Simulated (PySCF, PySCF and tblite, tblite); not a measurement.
# C₂H₄O₃S: conformers and averaged spectra, part 2 of 2

PySCF and tblite. Atoms count from 0. The steps go on from the part before.

### 7 The ensemble: properties at PBE0/pcSseg-1 in chloroform

What the job is given:

```
{"job": {"study": "conf", "smiles": "C=CS(=O)(=O)O", "search": {"seed": 2820, "n_embed": 90, "ff_keep": 18, "window": 1.5, "nmax": 10, "temps": [220, 273.15, 298.15, 320, 800], "t_ref": 298.15, "order": 0.0005, "w0": 200.0}, "level": {"nmr": {"xc": "PBE0", "basis": "pcSseg-1", "solvent": "chloroform"}, "sp": {"xc": "r2SCAN", "basis": "def2-TZVP", "solvent": "chloroform"}}, "kind": "conf"}, "charge": 0, "multiplicity": 1}
C     -1.720073     0.077133    -0.236277
C     -0.629136    -0.250493     0.413461
S      0.917551     0.438231    -0.134470
O      1.778356     0.689422     0.981957
O      0.683295     1.471248    -1.086325
O      1.530446    -0.850561    -0.901380
H     -2.697643    -0.300233     0.018119
H     -1.644716     0.760822    -1.065686
H     -0.549066    -0.907999     1.258491
H      2.339870    -1.122917    -0.466122
```

Output:

```text
conformer  sym    E(xTB)   E(DFT)   G(298.15 K)  weight  dipole/D
    1     C1      0.018    0.001    0.000   0.5184    4.218
    2     C1      0.000    0.000    0.044   0.4816    4.600

mean shielding (ppm) by class
class atoms           220 K   273.15 K   298.15 K      320 K      800 K
  0 C  0             49.022     49.034     49.039     49.042     49.078
  1 C  1             42.432     42.431     42.431      42.43     42.426
  2 S  2            192.275    192.275    192.275    192.275    192.274
  3 O  3,4          122.639    122.636    122.636    122.635    122.628
  4 O  5            125.988    125.993    125.995    125.996     126.01
  5 H  6             24.924     24.925     24.925     24.925     24.926
  6 H  7             24.882     24.882     24.882     24.882     24.883
  7 H  8             24.938     24.937     24.937     24.937     24.936
  8 H  9             26.336     26.336     26.336     26.336     26.336
```

Wall time 57 s (1 thread of Arm Neoverse V1, shared host). This counts the runs that the step sums up.

The search (ETKDG and KDG, MMFF94s, GFN2-xTB) embedded 90 structures, kept 3 distinct ones after the force field and 2 after xTB; 2 were carried on (window 1.5 kcal/mol at the search's own energies). Energies: r2SCAN/def2-TZVP in chloroform with D3(BJ).

Conformer by conformer (298 K):

| no. | group | mirror pair | ΔE xTB | ΔE DFT | ΔG | weight (%) | μ (D) | C0–C1–S2–O5 (°) | O3–S2–O5–H9 (°) | A, B, C (GHz) |
| --- | --- | --- | --- | --- | --- | --- | --- | --- | --- | --- |
| 1 | C1 | yes | 0.02 | 0.00 | 0.00 | 51.8 | 4.22 | -103 | -3 | 4.85, 2.63, 2.55 |
| 2 | C1 | yes | 0.00 | 0.00 | 0.04 | 48.2 | 4.60 | 108 | 0 | 4.75, 2.62, 2.59 |

Energies in kcal/mol. ΔG holds xTB vibrations and rotation, symmetry numbers and mirror pairs.

Weights (%) by temperature:

| no. | 220 K | 273 K | 298 K | 320 K | 800 K |
| --- | --- | --- | --- | --- | --- |
| 1 | 52.4 | 52.0 | 51.8 | 51.7 | 50.6 |
| 2 | 47.6 | 48.0 | 48.2 | 48.3 | 49.4 |

Other ways of weighting, at the same temperature:

| scheme | 1 | 2 | mean μ (D) |
| --- | --- | --- | --- |
| DFT free energy | 52 | 48 | 4.40 |
| DFT energy, symmetry counted | 50 | 50 | 4.41 |
| DFT energy alone | 50 | 50 | 4.41 |
| xTB energy, symmetry counted | 49 | 51 | 4.41 |
| xTB free energy | 51 | 49 | 4.41 |
| lowest conformer only | 100 | 0 | 4.22 |
| equal weights | 50 | 50 | 4.41 |

Shifts against references run at the same level (13C TMS 187.6, 1H TMS 31.70, 17O H2O 342.2 ppm of shielding), by class of atoms, at 298 K:

| atoms | environment | no. 1 | no. 2 | average | measured |
| --- | --- | --- | --- | --- | --- |
| C1 | alkene CH | 145.0 | 145.3 | 145.2 | – |
| C0 | terminal =CH2 carbon | 140.1 | 136.9 | 138.6 | – |
| H7 | hydrogen on a terminal =CH2 carbon | 6.84 | 6.79 | 6.82 | 6.41 |
| H6 | hydrogen on a terminal =CH2 carbon | 6.81 | 6.73 | 6.77 | 6.13 |
| H8 | hydrogen on an alkene CH | 6.72 | 6.81 | 6.76 | 6.73 |
| H9 | hydrogen on an oxygen bonded to S | 5.38 | 5.35 | 5.36 | – |
| S2 | sulfonyl sulfur | 192 (σ) | 192 (σ) | 192 (σ) | – |
| O3, O4 | S=O oxygen | 219.3 | 219.9 | 219.6 | – |
| O5 | oxygen bonded to S, H | 216.8 | 215.6 | 216.2 | – |

Measured: solution, not stated per compound (mostly CDCl3 or CCl4); Pretsch, Buehlmann, Badertscher, Structure Determination of Organic Compounds, 4th ed. (2009).

Effective distances for nuclear Overhauser effects, ⟨r⁻⁶⟩^(−1/6) over all pairs of two classes (Å): H6···H7 1.85; H6···H8 2.56; H7···H8 3.06; H8···H9 3.52; H7···H9 3.99.

### 8 Shieldings, conformer 1: KT2/6-31G*

What the job is given:

```
{"job": {"xc": "KT2", "basis": "6-31G*", "kind": "nmr", "pop": false}, "charge": 0, "multiplicity": 1}
C     -1.720073     0.077133    -0.236277
C     -0.629136    -0.250493     0.413461
S      0.917551     0.438231    -0.134470
O      1.778356     0.689422     0.981957
O      0.683295     1.471248    -1.086325
O      1.530446    -0.850561    -0.901380
H     -2.697643    -0.300233     0.018119
H     -1.644716     0.760822    -1.065686
H     -0.549066    -0.907999     1.258491
H      2.339870    -1.122917    -0.466122
```

Output:

```text
coarse grid: 9536 points
cycle   1  E = -709.8315059149  dE =  1.651e+00  |g| = 1.326e+00  |ddm| = 3.497e+00
cycle   2  E = -708.4926570806  dE =  1.339e+00  |g| = 2.870e+00  |ddm| = 4.107e+00
cycle   3  E = -710.1230661523  dE = -1.630e+00  |g| = 4.669e-01  |ddm| = 3.349e+00
cycle   4  E = -710.1652532178  dE = -4.219e-02  |g| = 2.107e-01  |ddm| = 6.101e-01
cycle   5  E = -710.1730340920  dE = -7.781e-03  |g| = 8.387e-02  |ddm| = 2.262e-01
cycle   6  E = -710.1746993358  dE = -1.665e-03  |g| = 2.669e-02  |ddm| = 9.796e-02
cycle   7  E = -710.1748394919  dE = -1.402e-04  |g| = 9.028e-03  |ddm| = 3.054e-02
cycle   8  E = -710.1748555033  dE = -1.601e-05  |g| = 2.340e-03  |ddm| = 9.304e-03
cycle   9  E = -710.1748567548  dE = -1.251e-06  |g| = 8.075e-04  |ddm| = 3.545e-03
final grid: 89280 points
cycle  10  E = -710.0596451449  dE = -5.439e-05  |g| = 1.584e-02  |ddm| = 3.820e-02
cycle  11  E = -710.0595280375  dE =  1.171e-04  |g| = 2.932e-02  |ddm| = 3.596e-02
cycle  12  E = -710.0596881364  dE = -1.601e-04  |g| = 4.684e-03  |ddm| = 2.650e-02
cycle  13  E = -710.0596932912  dE = -5.155e-06  |g| = 1.022e-03  |ddm| = 4.929e-03
cycle  14  E = -710.0596935182  dE = -2.269e-07  |g| = 2.470e-04  |ddm| = 1.040e-03
cycle  15  E = -710.0596935316  dE = -1.347e-08  |g| = 9.605e-05  |ddm| = 3.120e-04
cycle  16  E = -710.0596935334  dE = -1.766e-09  |g| = 3.634e-05  |ddm| = 1.175e-04
cycle  17  E = -710.0596935336  dE = -2.615e-10  |g| = 7.333e-06  |ddm| = 3.929e-05
converged SCF energy = -710.0596935336

GIAO shielding tensors (ppm)
atom      isotropic    diamagn.    paramagn.     s11        s22        s33       span
  0 C       81.842     259.306    -177.464    -11.383     76.106    180.804    192.187
  1 C       72.924     265.511    -192.587     -3.622     91.821    130.571    134.193
  2 S      268.596    1047.789    -779.193    123.592    233.199    448.998    325.406
  3 O      129.669     397.506    -267.837     92.212    131.943    164.853     72.641
  4 O      140.407     397.932    -257.525     97.167    147.313    176.743     79.576
  5 O      136.236     398.434    -262.198     61.496     64.966    282.245    220.749
  6 H       26.589      29.744      -3.154     24.579     26.206     28.983      4.404
  7 H       26.326      31.789      -5.463     23.431     25.017     30.530      7.099
  8 H       26.348      31.825      -5.476     25.020     26.015     28.011      2.991
  9 H       28.218      28.703      -0.484     23.509     24.177     36.969     13.460
```

Run time: 11 s. Hardware: 1 thread of Arm Neoverse V1, shared host; peak memory 0.46 GiB.

This run: HOMO -7.16 eV, LUMO -1.90 eV; dipole 3.45 D.

### 9 Single-point energy, conformer 1: OPBE/def2-SVPD

The job, as its differences from that of step 8:

```diff
@@ -1,2 +1,2 @@
-{"job": {"xc": "KT2", "basis": "6-31G*", "kind": "nmr", "pop": false}, "charge": 0, "multiplicity": 1}
+{"job": {"xc": "OPBE", "basis": "def2-SVPD", "kind": "sp"}, "charge": 0, "multiplicity": 1}
 C     -1.720073     0.077133    -0.236277
```

Output:

```text
coarse grid: 9536 points
cycle   1  E = -701.5090991212  dE =  1.518e+00  |g| = 1.191e+00  |ddm| = 5.284e+00
cycle   2  E = -700.3406865919  dE =  1.168e+00  |g| = 2.695e+00  |ddm| = 4.255e+00
cycle   3  E = -701.7396941223  dE = -1.399e+00  |g| = 4.347e-01  |ddm| = 3.387e+00
cycle   4  E = -701.7772244898  dE = -3.753e-02  |g| = 1.759e-01  |ddm| = 6.765e-01
cycle   5  E = -701.7822885307  dE = -5.064e-03  |g| = 7.744e-02  |ddm| = 2.488e-01
cycle   6  E = -701.7838029493  dE = -1.514e-03  |g| = 1.996e-02  |ddm| = 1.178e-01
cycle   7  E = -701.7838824651  dE = -7.952e-05  |g| = 7.979e-03  |ddm| = 2.950e-02
cycle   8  E = -701.7838947866  dE = -1.232e-05  |g| = 2.251e-03  |ddm| = 9.650e-03
cycle   9  E = -701.7838957901  dE = -1.003e-06  |g| = 8.886e-04  |ddm| = 3.931e-03
final grid: 89280 points
cycle  10  E = -701.9063961538  dE = -2.270e-05  |g| = 2.603e-02  |ddm| = 2.137e-01
cycle  11  E = -701.9060350693  dE =  3.611e-04  |g| = 4.856e-02  |ddm| = 8.863e-02
cycle  12  E = -701.9065302895  dE = -4.952e-04  |g| = 6.197e-03  |ddm| = 6.078e-02
cycle  13  E = -701.9065377697  dE = -7.480e-06  |g| = 1.824e-03  |ddm| = 9.045e-03
cycle  14  E = -701.9065384849  dE = -7.151e-07  |g| = 5.286e-04  |ddm| = 2.502e-03
cycle  15  E = -701.9065385515  dE = -6.665e-08  |g| = 9.844e-05  |ddm| = 9.098e-04
cycle  16  E = -701.9065385534  dE = -1.899e-09  |g| = 5.015e-05  |ddm| = 1.666e-04
cycle  17  E = -701.9065385538  dE = -4.316e-10  |g| = 2.335e-05  |ddm| = 7.507e-05
converged SCF energy = -701.9065385538
```

Wall time 15 s (1 thread of Arm Neoverse V1, shared host); peak memory 0.58 GiB.

This run: HOMO -7.49 eV, LUMO -2.31 eV; dipole 3.48 D.

### 10 Shieldings, conformer 2: KT2/6-31G*

What the job is given:

```
{"job": {"xc": "KT2", "basis": "6-31G*", "kind": "nmr", "pop": false}, "charge": 0, "multiplicity": 1}
C      1.643561    -0.145993    -0.176631
C      0.644136     0.064491     0.645971
S     -0.940200     0.499614    -0.038404
O     -0.851985     0.644975    -1.460346
O     -1.529619     1.535959     0.739475
O     -1.750811    -0.874970     0.236915
H      2.635478    -0.412032     0.151858
H      1.478473    -0.042628    -1.236661
H      0.660130     0.011361     1.717660
H     -1.980279    -1.276122    -0.602365
```

Output:

```text
coarse grid: 9536 points
cycle   1  E = -709.8320785910  dE =  1.652e+00  |g| = 1.325e+00  |ddm| = 3.496e+00
cycle   2  E = -708.4546987402  dE =  1.377e+00  |g| = 2.894e+00  |ddm| = 4.129e+00
cycle   3  E = -710.1211588575  dE = -1.666e+00  |g| = 4.769e-01  |ddm| = 3.396e+00
cycle   4  E = -710.1656029105  dE = -4.444e-02  |g| = 2.117e-01  |ddm| = 6.297e-01
cycle   5  E = -710.1730952019  dE = -7.492e-03  |g| = 8.377e-02  |ddm| = 2.231e-01
cycle   6  E = -710.1747264135  dE = -1.631e-03  |g| = 2.192e-02  |ddm| = 9.138e-02
cycle   7  E = -710.1748089921  dE = -8.258e-05  |g| = 9.706e-03  |ddm| = 2.639e-02
cycle   8  E = -710.1748274997  dE = -1.851e-05  |g| = 2.632e-03  |ddm| = 1.021e-02
cycle   9  E = -710.1748291600  dE = -1.660e-06  |g| = 7.645e-04  |ddm| = 3.883e-03
final grid: 89280 points
cycle  10  E = -710.0597857129  dE = -5.721e-05  |g| = 1.579e-02  |ddm| = 3.734e-02
cycle  11  E = -710.0596681432  dE =  1.176e-04  |g| = 2.930e-02  |ddm| = 3.582e-02
cycle  12  E = -710.0598284817  dE = -1.603e-04  |g| = 4.699e-03  |ddm| = 2.639e-02
cycle  13  E = -710.0598336839  dE = -5.202e-06  |g| = 9.773e-04  |ddm| = 4.905e-03
cycle  14  E = -710.0598338905  dE = -2.066e-07  |g| = 2.350e-04  |ddm| = 1.005e-03
cycle  15  E = -710.0598339034  dE = -1.290e-08  |g| = 7.296e-05  |ddm| = 2.724e-04
cycle  16  E = -710.0598339044  dE = -9.813e-10  |g| = 3.724e-05  |ddm| = 1.034e-04
cycle  17  E = -710.0598339047  dE = -2.717e-10  |g| = 7.029e-06  |ddm| = 3.859e-05
converged SCF energy = -710.0598339047

GIAO shielding tensors (ppm)
atom      isotropic    diamagn.    paramagn.     s11        s22        s33       span
  0 C       85.296     259.649    -174.353     -5.344     79.797    181.434    186.778
  1 C       72.340     265.614    -193.274     -6.025     89.072    133.973    139.999
  2 S      268.596    1048.057    -779.462    122.948    235.123    447.717    324.769
  3 O      145.717     399.829    -254.112     96.670    164.036    176.447     79.777
  4 O      122.391     395.805    -273.414     91.825    120.214    155.135     63.309
  5 O      137.535     398.808    -261.273     53.476     76.151    282.978    229.501
  6 H       26.717      29.800      -3.083     24.866     26.230     29.054      4.188
  7 H       26.421      32.342      -5.921     23.640     25.145     30.479      6.839
  8 H       26.213      31.217      -5.004     24.948     25.744     27.945      2.997
  9 H       28.204      29.466      -1.262     23.391     24.210     37.011     13.620
```

Wall time 11 s (1 thread of Arm Neoverse V1, shared host); peak memory 0.46 GiB.

Key values: HOMO -7.26 eV, LUMO -1.87 eV; dipole 3.77 D.

### 11 Single-point energy, conformer 2: OPBE/def2-SVPD

The job, as its differences from that of step 10:

```diff
@@ -1,2 +1,2 @@
-{"job": {"xc": "KT2", "basis": "6-31G*", "kind": "nmr", "pop": false}, "charge": 0, "multiplicity": 1}
+{"job": {"xc": "OPBE", "basis": "def2-SVPD", "kind": "sp"}, "charge": 0, "multiplicity": 1}
 C      1.643561    -0.145993    -0.176631
```

Output:

```text
coarse grid: 9536 points
cycle   1  E = -701.5095054196  dE =  1.519e+00  |g| = 1.189e+00  |ddm| = 5.013e+00
cycle   2  E = -700.3270545326  dE =  1.182e+00  |g| = 2.704e+00  |ddm| = 4.339e+00
cycle   3  E = -701.7390870905  dE = -1.412e+00  |g| = 4.388e-01  |ddm| = 3.424e+00
cycle   4  E = -701.7776281417  dE = -3.854e-02  |g| = 1.731e-01  |ddm| = 6.895e-01
cycle   5  E = -701.7824224117  dE = -4.794e-03  |g| = 7.403e-02  |ddm| = 2.369e-01
cycle   6  E = -701.7838171703  dE = -1.395e-03  |g| = 1.317e-02  |ddm| = 1.083e-01
cycle   7  E = -701.7838492264  dE = -3.206e-05  |g| = 6.432e-03  |ddm| = 2.217e-02
cycle   8  E = -701.7838579151  dE = -8.689e-06  |g| = 2.132e-03  |ddm| = 8.392e-03
final grid: 89280 points
cycle   9  E = -701.9063530556  dE =  3.033e-06  |g| = 2.878e-02  |ddm| = 1.775e-01
cycle  10  E = -701.9058681258  dE =  4.849e-04  |g| = 5.558e-02  |ddm| = 9.747e-02
cycle  11  E = -701.9065126006  dE = -6.445e-04  |g| = 8.491e-03  |ddm| = 6.863e-02
cycle  12  E = -701.9065267978  dE = -1.420e-05  |g| = 2.153e-03  |ddm| = 1.084e-02
cycle  13  E = -701.9065277165  dE = -9.186e-07  |g| = 5.355e-04  |ddm| = 2.639e-03
cycle  14  E = -701.9065277785  dE = -6.206e-08  |g| = 1.725e-04  |ddm| = 9.824e-04
cycle  15  E = -701.9065277843  dE = -5.791e-09  |g| = 6.937e-05  |ddm| = 2.700e-04
cycle  16  E = -701.9065277854  dE = -1.054e-09  |g| = 1.760e-05  |ddm| = 9.740e-05
cycle  17  E = -701.9065277854  dE = -7.776e-11  |g| = 2.634e-06  |ddm| = 2.676e-05
converged SCF energy = -701.9065277854
```

Run time: 15 s. Hardware: 1 thread of Arm Neoverse V1, shared host; peak memory 0.59 GiB.

This run: HOMO -7.56 eV, LUMO -2.27 eV; dipole 3.78 D.

### 12 Averages: properties at KT2/6-31G*

What the job is given:

```
{"job": {"study": "conf", "smiles": "C=CS(=O)(=O)O", "search": {"seed": 2820, "n_embed": 90, "ff_keep": 18, "window": 1.5, "nmax": 10, "temps": [220, 273.15, 298.15, 320, 800], "t_ref": 298.15, "order": 0.0005, "w0": 200.0}, "level": {"nmr": {"xc": "KT2", "basis": "6-31G*"}, "sp": {"xc": "OPBE", "basis": "def2-SVPD"}, "change": "KT2/6-31G*; energies OPBE/def2-SVPD", "top": 4}, "kind": "conf"}, "charge": 0, "multiplicity": 1}
C     -1.720073     0.077133    -0.236277
C     -0.629136    -0.250493     0.413461
S      0.917551     0.438231    -0.134470
O      1.778356     0.689422     0.981957
O      0.683295     1.471248    -1.086325
O      1.530446    -0.850561    -0.901380
H     -2.697643    -0.300233     0.018119
H     -1.644716     0.760822    -1.065686
H     -0.549066    -0.907999     1.258491
H      2.339870    -1.122917    -0.466122
```

Output:

```text
conformer  sym    E(xTB)   E(DFT)   G(298.15 K)  weight  dipole/D
    1     C1      0.018    0.008    0.000   0.5153    3.476
    2     C1      0.000    0.000    0.036   0.4847    3.780

mean shielding (ppm) by class
class atoms           220 K   273.15 K   298.15 K      320 K      800 K
  0 C  0             83.501     83.512     83.516     83.519     83.552
  1 C  1             72.643     72.641     72.641      72.64     72.635
  2 S  2            268.596    268.596    268.596    268.596    268.596
  3 O  3,4          134.566    134.563    134.561    134.561    134.551
  4 O  5             136.86    136.864    136.866    136.867    136.879
  5 H  6              26.65     26.651     26.651     26.651     26.652
  6 H  7             26.372     26.372     26.372     26.372     26.373
  7 H  8             26.283     26.283     26.283     26.282     26.281
  8 H  9             28.211     28.211     28.211     28.211     28.211
```

Wall time 52 s (1 thread of Arm Neoverse V1, shared host). This counts the runs that the step sums up.

Against the first level, at 298 K (shieldings, ppm; largest changes first):

| atoms | PBE0/pcSseg-1 in chloroform | KT2/6-31G* | change |
| --- | --- | --- | --- |
| S2 | 192 | 269 | +76 |
| C0 | 49.0 | 83.5 | +34.5 |
| C1 | 42.4 | 72.6 | +30.2 |
| O3, O4 | 122.6 | 134.6 | +11.9 |
| O5 | 126.0 | 136.9 | +10.9 |
| H9 | 26.34 | 28.21 | +1.88 |
| H6 | 24.93 | 26.65 | +1.73 |
| H7 | 24.88 | 26.37 | +1.49 |
| H8 | 24.94 | 26.28 | +1.35 |

Weights: from r2SCAN/def2-TZVP in chloroform energies 1: 52 %, 2: 48 %; from OPBE/def2-SVPD energies 1: 52 %, 2: 48 % (with a dispersion term where the level has one and the same thermal terms, so they don't follow from the SCF energies alone). Times: 57 s and 52 s.

### 13 Outcome

What follows sums up all 2 parts.

```
                                         quantity                                                value
                                       conformers  2; the first in weight is no. 1 (C1), 52 % at 298 K
                          root-mean-square dipole                                               4.41 D
averaged 13C shifts (PBE0/pcSseg-1 in chloroform)                                     145.2, 138.6 ppm
 averaged 1H shifts (PBE0/pcSseg-1 in chloroform)                           6.82, 6.77, 6.76, 5.36 ppm
```

At 298 K conformer 1 holds 52 % of the ensemble (52 % at 220 K, 51 % at 800 K). Among conformers over 5 %, C0 differs by 3.2 ppm, while the average moves by 0.1 ppm from 220 to 800 K. Against 3 measured 1H shifts the average misses by 0.36 ppm, the leading conformer alone by 0.37 ppm. Vibration is missing from the shifts, so part of that gap is not the functional's. Protons on O, N, S or Se exchange and bind to solvent, so their values hold for the lone molecule only. Going from PBE0/pcSseg-1 in chloroform to KT2/6-31G* moves S2 most, by 76 ppm of raw shielding; the energies behind both averages, dispersion terms included where typed, rank the same conformer first.
